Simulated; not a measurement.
Problem. CdCl$_{2}$ in space group R-3m (No. 166; Cd on 3a, Cl on 6c) is relaxed with plane-wave PAW PBE. What lattice parameters of the conventional cell result?

Solution. a = 3.908 Å, c = 20.215 Å.

Problem. Give the free coordinates with the occupied sites.

Solution. In one choice of origin and axes:

```tsv
atom	site	symmetry	x	y	z
Cd	3a	-3m	0.0000	0.0000	0.0000
Cl	6c	3m	0.0000	0.0000	0.2624
```

Problem. Is it a metal or does it have a gap at this level?

Solution. A gap of 3.65 eV.

Measured, for comparison: gap (eV) 5.70 [compiled measured gap; temperature not stated; as given in Manish Kothakonda, Aaron D. Kaplan, Eric B. Isaacs et al., ACS Materials Au (2022), arXiv:2208.02841] against 3.65 (no spin–orbit coupling). The calculation is for a static lattice.

The workflow started from a Materials Project entry (that database holds measured and hypothetical structures alike); the Crystallography Open Database files this formula in space group No. 166, but the cells were not matched. Its standing as an ambient phase is unchecked. Symmetry was held in the PBE relaxation; its stability against distortions is not shown here. The volume lies over 15 % above that of the usual cell of this phase: another minimum, or an error of the functional. A crystal of weakly bound layers computed without a dispersion correction: the cell and the soft elastic constants depend strongly on that. Spin–orbit coupling is left out wherever it is not named.

Potentials: the later of the program's two PAW sets.
